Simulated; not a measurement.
According to the unnamed program at the LDA level (PAW), BaSnO3 in the cubic perovskite structure (Pm-3m) relaxes to a = 4.083 Å. Ba has 12 nearest neighbours from 2.89 Å (cuboctahedral); Sn has 6 nearest neighbours from 2.04 Å (octahedral). Its formation energy from the elements is -2.39 eV/atom, with no fitted shifts.

It is gapped at this level: 1.14 eV (indirect). The valence maximum lies at R and the conduction minimum at Γ. The electron mass is 0.18 mₑ (isotropic).

The bulk modulus is 166 GPa. The relaxed-ion elastic constants in GPa are C11 = 312, C12 = 93.6, C44 = 100. The elastic constants imply a Debye temperature near 517 K. Perturbation theory gives ε∞ = 4.79. Letting the ions move raises it to ε0 = 21.0. Born charges are Ba +2.78, Sn +4.42, O -2.40 e. The phonon dispersion is stable (no imaginary branch). Without the LO–TO term the highest mode at Γ lies at 639 cm⁻¹.

Measured, for comparison: gap (eV) 2.95 [indirect, from the absorption edge of a single crystal; temperature not stated; as given in Hyung Joon Kim, Useong Kim, Tai Hoon Kim et al., Physical Review B (2012), arXiv:1207.0764] against 1.14 (no spin–orbit coupling); a (Å) 4.116 [temperature not stated; as given in Woong-Jhae Lee, Hyung Joon Kim, Jeonghun Kang et al., Annual Review of Materials Research (2017), arXiv:1707.09778] against 4.083; ε∞ 3.30 [temperature not stated; as given in Jiangang He, Cesare Franchini, Journal of Physics Condensed Matter (2017), arXiv:1706.08159] against 4.79. The calculation is for a static lattice.

Symmetry was held in the LDA relaxation. The references are the lowest solids computed at this level, not always the standard phases (solids in place of the gases). Spin–orbit coupling is left out wherever it is not named.

Potentials: the later of the program's two PAW sets.
